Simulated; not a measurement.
# SiHMe2Cl (C₂H₇ClSi): single points with varied inputs

Aim: run SiHMe2Cl (C₂H₇ClSi) under a spread of inputs, and see what each costs and gives.

Computed with an electronic-structure code, Gaussian basis. Level: the settings change from run to run.

## (1) The molecule

The structure was relaxed beforehand with r2SCAN-D4/def2-SVP.

11 atoms, charge 0, spin multiplicity 1.

Atoms are counted from 1 here; the program's logs count them from 0.

Bond lengths: Si1–H2 1.492 Å, Si1–C3 1.867 Å, Si1–C7 1.867 Å, Si1–Cl11 2.091 Å, C3–H4 1.101 Å, C3–H5 1.103 Å, C3–H6 1.102 Å, C7–H8 1.101 Å, C7–H9 1.102 Å, C7–H10 1.103 Å. Angles: H2–Si1–C3 110.7°, H2–Si1–C7 110.7°, H2–Si1–Cl11 106.7°, C3–Si1–C7 112.1°, C3–Si1–Cl11 108.3°, C7–Si1–Cl11 108.3°, Si1–C3–H4 111.1°, Si1–C3–H5 110.5°, Si1–C3–H6 110.7°, H4–C3–H5 108.1°, H4–C3–H6 108.1°, H5–C3–H6 108.2°, Si1–C7–H8 111.2°, Si1–C7–H9 110.7°, Si1–C7–H10 110.5°, H8–C7–H9 108.1°, H8–C7–H10 108.1°, H9–C7–H10 108.2°.

Coordinates:

```
atom     x (Å)     y (Å)     z (Å)
 Si1  -0.26420  -0.44953   0.44935
  H2  -0.29819  -0.51305   1.93997
  C3   1.49526  -0.51307  -0.17337
  H4   1.99862  -1.43645   0.15271
  H5   2.07135   0.34577   0.20996
  H6   1.52010  -0.48063  -1.27437
  C7  -1.17316   1.06073  -0.16736
  H8  -2.21790   1.06557   0.18013
  H9  -1.17889   1.08831  -1.26871
 H10  -0.68558   1.98012   0.19791
Cl11  -1.26740  -2.14775  -0.24622
```

## (2) B2GP-PLYP/def2-mTZVP

Set apart from the defaults: charge +1, multiplicity 2, coordinates scaled by 0.96.

Input file in.yaml:

```yaml
crystal:
  periodic: [false, false, false]
  atoms:
    - {symbol: Si, position_ang: [-0.253636, -0.431550, 0.431378]}
    - {symbol: H, position_ang: [-0.286258, -0.492529, 1.862370]}
    - {symbol: C, position_ang: [1.435453, -0.492547, -0.166434]}
    - {symbol: H, position_ang: [1.918673, -1.378990, 0.146605]}
    - {symbol: H, position_ang: [1.988496, 0.331936, 0.201565]}
    - {symbol: H, position_ang: [1.459296, -0.461407, -1.223395]}
    - {symbol: C, position_ang: [-1.126238, 1.018299, -0.160663]}
    - {symbol: H, position_ang: [-2.129183, 1.022944, 0.172928]}
    - {symbol: H, position_ang: [-1.131735, 1.044778, -1.217963]}
    - {symbol: H, position_ang: [-0.658157, 1.900917, 0.189993]}
    - {symbol: Cl, position_ang: [-1.216702, -2.061843, -0.236372]}
basis:
  gaussian: {orbitals: def2-mTZVP}
total_charge: 1
magnetization: {spin_polarized: true, initial_magnetization: 1}
hamiltonian: {xc: {name: B2GP-PLYP}}
scf: {omitted_lower_state_checks: [starts]}
output: {forces: true}
```

Command:

```bash
$ dft run in.yaml --threads 4 --pin off --events-out ev --progress --plain --max-ram 3916MiB
```

Standard output:

```text
Functional definition: B2GP-PLYP
  name "B2GP-PLYP"
  cite "Karton, Tarnopolsky, Lamère, Schatz & Martin, J. Phys. Chem. A 112, 12868 (2008) doi:10.1021/jp801805p"
  cite "Becke, Phys. Rev. A 38, 3098 (1988) doi:10.1103/PhysRevA.38.3098"
  cite "Lee, Yang & Parr, Phys. Rev. B 37, 785 (1988) doi:10.1103/PhysRevB.37.785"
  parameter a = 0.65
  parameter c = 0.36
  exchange = (1 - a)*b88_x + a*exact_x
  correlation = (1 - c)*lyp_c + c*(mp2_os + mp2_ss)
these checks for a lower state are left out or cut short: starts
971 factors; integrals over basis functions are off by at most 1.1e-3 eV
mean field evaluation 1: about -22552.3045 eV, gradient 4.4e1 eV
mean field evaluation 2: about -22552.3035 eV, gradient 4.4e1 eV
mean field evaluation 4: about -22560.7531 eV, gradient 4.7e0 eV
mean field evaluation 8: about -22560.8965 eV, gradient 3.7e-1 eV
mean field evaluation 16: about -22560.9075 eV, gradient 5.4e-3 eV
mean field evaluation 32: about -22561.0009 eV, gradient 4.0e-1 eV
mean field -22561.00340650 eV, -829.1015827914 hartree, gradient 2.3e-6 eV, S^2 0.765975; 0 other end points of the search recorded, 0 dependent functions left out
12 core orbitals not correlated: weight in the atoms' cores, before any rotation towards them, 1.000 or more for the frozen orbitals, at most 0.000 for the correlated occupied ones
reference -22561.00353309 eV, -829.1015874436 hartree; 13, 12 occupied and 78, 79 virtual orbitals, 971 factors
second order -15.67559638 eV of doubles, -0.00000000 eV of singles
the calculation of the forces begins
Total energy: -22566.64674778 eV, -829.3089717585 hartree
Atom 0 at    -0.253636    -0.431550     0.431378 Å, force    -1.045170    -1.804749     2.833834 eV/Å
Atom 1 at    -0.286258    -0.492529     1.862370 Å, force    -0.022664    -0.038997     0.695503 eV/Å
Atom 2 at     1.435453    -0.492547    -0.166434 Å, force     2.166273     0.233766    -1.654951 eV/Å
Atom 3 at     1.918673    -1.378990     0.146605 Å, force     0.070274    -1.202947     0.627148 eV/Å
Atom 4 at     1.988496     0.331936     0.201565 Å, force     0.177131     1.122441     0.638094 eV/Å
Atom 5 at     1.459296    -0.461407    -1.223395 Å, force    -0.033527     0.037496    -1.156683 eV/Å
Atom 6 at    -1.126238     1.018299    -0.160663 Å, force    -0.853835     2.022509    -1.651042 eV/Å
Atom 7 at    -2.129183     1.022944     0.172928 Å, force    -1.080211    -0.516280     0.657890 eV/Å
Atom 8 at    -1.131735     1.044778    -1.217963 Å, force     0.028924    -0.021344    -1.159305 eV/Å
Atom 9 at    -0.658157     1.900917     0.189993 Å, force     0.910390     0.697488     0.611201 eV/Å
Atom 10 at    -1.216702    -2.061843    -0.236372 Å, force    -0.317585    -0.529383    -0.441691 eV/Å
Dipole moment:     0.333978     0.568457    -0.037506 e Å
Checks for a lower state left out: starts
```

It took 9 s on 4 threads of Arm Neoverse V2, shared host.

Largest force 3.519 eV/Å, ⟨S²⟩ 0.766.

## (3) CAM-B3LYP/def2-mTZVPP

Set apart from the defaults: D4 dispersion.

Input file in.yaml:

```yaml
crystal:
  periodic: [false, false, false]
  atoms:
    - {symbol: Si, position_ang: [-0.264204, -0.449531, 0.449352]}
    - {symbol: H, position_ang: [-0.298186, -0.513051, 1.939969]}
    - {symbol: C, position_ang: [1.495263, -0.513069, -0.173369]}
    - {symbol: H, position_ang: [1.998618, -1.436448, 0.152713]}
    - {symbol: H, position_ang: [2.071350, 0.345767, 0.209963]}
    - {symbol: H, position_ang: [1.520100, -0.480632, -1.274370]}
    - {symbol: C, position_ang: [-1.173164, 1.060729, -0.167357]}
    - {symbol: H, position_ang: [-2.217899, 1.065567, 0.180133]}
    - {symbol: H, position_ang: [-1.178891, 1.088311, -1.268712]}
    - {symbol: H, position_ang: [-0.685580, 1.980122, 0.197909]}
    - {symbol: Cl, position_ang: [-1.267398, -2.147753, -0.246221]}
basis:
  gaussian: {orbitals: def2-mTZVPP}
hamiltonian: {xc: {name: CAM-B3LYP}, dispersion: d4}
scf: {omitted_lower_state_checks: [starts]}
```

Same command.

Standard output:

```text
Functional definition: CAM-B3LYP
  name "CAM-B3LYP"
  cite "Yanai, Tew & Handy, Chem. Phys. Lett. 393, 51 (2004) doi:10.1016/j.cplett.2004.06.011"
  cite "Iikura, Tsuneda, Yanai & Hirao, J. Chem. Phys. 115, 3540 (2001) doi:10.1063/1.1383587"
  cite "Becke, Phys. Rev. A 38, 3098 (1988) doi:10.1103/PhysRevA.38.3098"
  cite "Lee, Yang & Parr, Phys. Rev. B 37, 785 (1988) doi:10.1103/PhysRevB.37.785"
  cite "Vosko, Wilk & Nusair, Can. J. Phys. 58, 1200 (1980) doi:10.1139/p80-159"
  parameter alpha = 0.19
  parameter beta = 0.46
  parameter omega = 0.33/bohr
  parameter ac = 0.81
  # Exact exchange under (alpha + beta erf(omega r))/r, Becke's under what is left of 1/r.
  exchange = (1 - alpha - beta)*b88_x + beta*b88_x_sr(omega) + alpha*exact_x + beta*exact_x_lr(omega)
  correlation = (1 - ac)*vwn5_c + ac*lyp_c
these checks for a lower state are left out or cut short: starts
1280 factors; their error is unknown
401 factors; integrals over basis functions are off by at most 7.0e-6 eV
mean field evaluation 1: about -22585.3938 eV, gradient 5.1e1 eV
mean field evaluation 2: about -22586.4571 eV, gradient 4.3e1 eV
mean field evaluation 4: about -22590.8932 eV, gradient 1.2e0 eV
mean field evaluation 8: about -22590.9728 eV, gradient 2.1e-1 eV
mean field -22590.97291388 eV, -830.2029418737 hartree, gradient 5.7e-5 eV, S^2 0.000000; 0 other end points of the search recorded, 0 dependent functions left out
reference -22590.97304617 eV, -830.2029467353 hartree; 25, 25 occupied and 102, 102 virtual orbitals, 1280 factors
Total energy: -22591.17220343 eV, -830.2102656296 hartree
Checks for a lower state left out: starts
```

Wall time 1.1 s (4 threads of Arm Neoverse V2, shared host).

## (4) B3LYP5/def2-TZVP

Options: atoms shaken by 0.08 Å, relativity set to none.

Input file in.yaml:

```yaml
crystal:
  periodic: [false, false, false]
  atoms:
    - {symbol: Si, position_ang: [-0.218696, -0.489199, 0.534912]}
    - {symbol: H, position_ang: [-0.326177, -0.540357, 1.820817]}
    - {symbol: C, position_ang: [1.560168, -0.525235, -0.055381]}
    - {symbol: H, position_ang: [1.908824, -1.402455, 0.247523]}
    - {symbol: H, position_ang: [2.112597, 0.448306, 0.136945]}
    - {symbol: H, position_ang: [1.566924, -0.488894, -1.237811]}
    - {symbol: C, position_ang: [-1.158783, 1.141633, -0.138780]}
    - {symbol: H, position_ang: [-2.246659, 1.058258, 0.288396]}
    - {symbol: H, position_ang: [-1.216046, 1.231448, -1.370660]}
    - {symbol: H, position_ang: [-0.692706, 1.963928, 0.182560]}
    - {symbol: Cl, position_ang: [-1.249858, -2.178717, -0.216964]}
basis:
  gaussian: {orbitals: def2-TZVP}
hamiltonian: {xc: {name: B3LYP5}, pseudopotentials: {relativity: none}}
output: {forces: true}
```

The command is unchanged.

Standard output:

```text
Functional definition: B3LYP5
  name "B3LYP5"
  cite "Stephens, Devlin, Chabalowski & Frisch, J. Phys. Chem. 98, 11623 (1994) doi:10.1021/j100096a001"
  cite "Becke, Phys. Rev. A 38, 3098 (1988) doi:10.1103/PhysRevA.38.3098"
  cite "Lee, Yang & Parr, Phys. Rev. B 37, 785 (1988) doi:10.1103/PhysRevB.37.785"
  cite "Vosko, Wilk & Nusair, Can. J. Phys. 58, 1200 (1980) doi:10.1139/p80-159"
  parameter a0 = 0.2
  parameter ax = 0.72
  parameter ac = 0.81
  exchange = (1 - a0 - ax)*slater_x + ax*b88_x + a0*exact_x
  correlation = (1 - ac)*vwn5_c + ac*lyp_c
1192 factors; their error is unknown
mean field evaluation 1: about -22575.1445 eV, gradient 7.1e1 eV
mean field evaluation 2: about -22567.7232 eV, gradient 8.2e1 eV
mean field evaluation 4: about -22586.5623 eV, gradient 3.9e0 eV
mean field evaluation 8: about -22586.5965 eV, gradient 3.9e-2 eV
mean field evaluation 16: about -22586.6391 eV, gradient 1.4e-4 eV
mean field -22586.63905558 eV, -830.0436755189 hartree, gradient 2.2e-5 eV, S^2 0.000000; 0 other end points of the search recorded, 0 dependent functions left out
the calculation of the forces begins
reference -22586.63934097 eV, -830.0436860067 hartree; 25, 25 occupied and 153, 153 virtual orbitals, 1192 factors
Total energy: -22586.63934097 eV, -830.0436860067 hartree
Atom 0 at    -0.218696    -0.489199     0.534912 Å, force    -0.567463     1.767429    -6.434355 eV/Å
Atom 1 at    -0.326177    -0.540357     1.820817 Å, force    -0.405480    -0.268606     5.190404 eV/Å
Atom 2 at     1.560168    -0.525235    -0.055381 Å, force    -1.884537     4.900292    -3.914296 eV/Å
Atom 3 at     1.908824    -1.402455     0.247523 Å, force     2.498618    -3.422810     1.376724 eV/Å
Atom 4 at     2.112597     0.448306     0.136945 Å, force    -0.347309    -1.487579     0.571874 eV/Å
Atom 5 at     1.566924    -0.488894    -1.237811 Å, force    -0.236883    -0.477478     2.130909 eV/Å
Atom 6 at    -1.158783     1.141633    -0.138780 Å, force    -3.040963    -4.642184    -2.866346 eV/Å
Atom 7 at    -2.246659     1.058258     0.288396 Å, force     1.896741     0.443677    -0.925205 eV/Å
Atom 8 at    -1.216046     1.231448    -1.370660 Å, force     0.085844    -0.513059     3.192981 eV/Å
Atom 9 at    -0.692706     1.963928     0.182560 Å, force     1.675643     3.340654     1.453995 eV/Å
Atom 10 at    -1.249858    -2.178717    -0.216964 Å, force     0.325789     0.359663     0.223313 eV/Å
Dipole moment:     0.282362     0.326042     0.107810 e Å
```

It took 2.1 s on 4 threads of Arm Neoverse V2, shared host.

Largest force 6.697 eV/Å, dipole 2.14 D.

## (5) wB97X/def2-mTZVP

Set apart from the defaults: multiplicity 3, density fitting with cc-pVTZ-jkfit, a grid of angular degree 23.

Input file in.yaml:

```yaml
crystal:
  periodic: [false, false, false]
  atoms:
    - {symbol: Si, position_ang: [-0.264204, -0.449531, 0.449352]}
    - {symbol: H, position_ang: [-0.298186, -0.513051, 1.939969]}
    - {symbol: C, position_ang: [1.495263, -0.513069, -0.173369]}
    - {symbol: H, position_ang: [1.998618, -1.436448, 0.152713]}
    - {symbol: H, position_ang: [2.071350, 0.345767, 0.209963]}
    - {symbol: H, position_ang: [1.520100, -0.480632, -1.274370]}
    - {symbol: C, position_ang: [-1.173164, 1.060729, -0.167357]}
    - {symbol: H, position_ang: [-2.217899, 1.065567, 0.180133]}
    - {symbol: H, position_ang: [-1.178891, 1.088311, -1.268712]}
    - {symbol: H, position_ang: [-0.685580, 1.980122, 0.197909]}
    - {symbol: Cl, position_ang: [-1.267398, -2.147753, -0.246221]}
basis:
  gaussian: {orbitals: def2-mTZVP, fitting: {mean_field: cc-pVTZ-jkfit}, final_grid: {core_spheres: 8, valence_spheres: 7, degree: 23}}
magnetization: {spin_polarized: true, initial_magnetization: 2}
hamiltonian: {xc: {name: wB97X}}
scf: {omitted_lower_state_checks: [starts]}
output: {forces: true}
```

Launched as before.

Standard output:

```text
Functional definition: wB97X
  name "wB97X"
  cite "Chai & Head-Gordon, J. Chem. Phys. 128, 084106 (2008) doi:10.1063/1.2834918"
  cite "Becke, J. Chem. Phys. 107, 8554 (1997) doi:10.1063/1.475007"
  parameter omega = 0.3/bohr
  parameter cx = 0.157706
  parameter cx1 = 0.726479
  parameter cx2 = 1.04760
  parameter cx3 = -5.70635
  parameter cx4 = 13.2794
  parameter css1 = -4.33879
  parameter css2 = 18.2308
  parameter css3 = -31.7430
  parameter css4 = 17.2901
  parameter cos1 = 2.37031
  parameter cos2 = -11.3995
  parameter cos3 = 6.58405
  parameter cos4 = -3.78132
  # The coefficients of nought are those of the uniform gas.
  exchange = spin_sum(e_x_unif_sr(omega)*poly(b97_u_x, 1 - cx, cx1, cx2, cx3, cx4)) + cx*exact_x_sr(omega)
      + exact_x_lr(omega)
  correlation = spin_sum(e_c_pw_same_spin*poly(b97_u_same, 1, css1, css2, css3, css4))
      + integral(e_c_pw_opposite_spin*poly(b97_u_opposite, 1, cos1, cos2, cos3, cos4))
these checks for a lower state are left out or cut short: starts
610 factors; integrals over basis functions are off by at most 1.5e-1 eV
610 factors; integrals over basis functions are off by at most 3.9e-7 eV
mean field evaluation 1: about -22574.4322 eV, gradient 3.6e1 eV
mean field evaluation 2: about -22575.6093 eV, gradient 3.3e1 eV
mean field evaluation 4: about -22581.4104 eV, gradient 2.4e0 eV
mean field evaluation 8: about -22581.0926 eV, gradient 2.4e0 eV
mean field evaluation 16: about -22582.7155 eV, gradient 1.0e-3 eV
mean field -22582.71545763 eV, -829.8994859537 hartree, gradient 8.8e-6 eV, S^2 2.007712; 0 other end points of the search recorded, 0 dependent functions left out
the calculation of the forces begins
reference -22582.71543672 eV, -829.8994851853 hartree; 26, 24 occupied and 77, 79 virtual orbitals, 610 factors
Total energy: -22582.71543672 eV, -829.8994851853 hartree
Atom 0 at    -0.264204    -0.449531     0.449352 Å, force     2.325565     3.936370     1.527241 eV/Å
Atom 1 at    -0.298186    -0.513051     1.939969 Å, force     0.166435     0.284090     0.655535 eV/Å
Atom 2 at     1.495263    -0.513069    -0.173369 Å, force     0.834528     0.081694     0.160319 eV/Å
Atom 3 at     1.998618    -1.436448     0.152713 Å, force    -0.071455     0.294421    -0.154621 eV/Å
Atom 4 at     2.071350     0.345767     0.209963 Å, force    -0.007293    -0.321739    -0.289037 eV/Å
Atom 5 at     1.520100    -0.480632    -1.274370 Å, force    -0.039201    -0.029856     0.308933 eV/Å
Atom 6 at    -1.173164     1.060729    -0.167357 Å, force    -0.324896     0.779439     0.153194 eV/Å
Atom 7 at    -2.217899     1.065567     0.180133 Å, force     0.293230     0.070332    -0.157242 eV/Å
Atom 8 at    -1.178891     1.088311    -1.268712 Å, force    -0.005342    -0.043355     0.305228 eV/Å
Atom 9 at    -0.685580     1.980122     0.197909 Å, force    -0.283612    -0.161315    -0.279806 eV/Å
Atom 10 at    -1.267398    -2.147753    -0.246221 Å, force    -2.887959    -4.890081    -2.229743 eV/Å
Dipole moment:     0.036524     0.062923    -0.123641 e Å
Checks for a lower state left out: starts
```

Run time: 3.2 s. Hardware: 4 threads of Arm Neoverse V2, shared host.

Largest force 6.101 eV/Å, dipole 0.69 D, ⟨S²⟩ 2.008.

## (6) All runs side by side

```
                level  charge  multiplicity  geometry  functions  energy (eV)   time
 B2GP-PLYP/def2-mTZVP       1             2    scaled        103   -22566.647    9 s
CAM-B3LYP/def2-mTZVPP       0             1   relaxed        127   -22591.172  1.1 s
     B3LYP5/def2-TZVP       0             1    shaken        178   -22586.639  2.1 s
     wB97X/def2-mTZVP       0             3   relaxed        103   -22582.715  3.2 s
```

## (7) What came out

| quantity | value |
| --- | --- |
| runs | 4 |
| quickest | CAM-B3LYP/def2-mTZVPP, 1.1 s |
| slowest | B2GP-PLYP/def2-mTZVP, 9 s |

In words: The runs differ in state or geometry as well as level, so their energies can't be set against each other. B2GP-PLYP/def2-mTZVP took 8 times as long as CAM-B3LYP/def2-mTZVPP. The jobs differ in tasks and options as well as level.
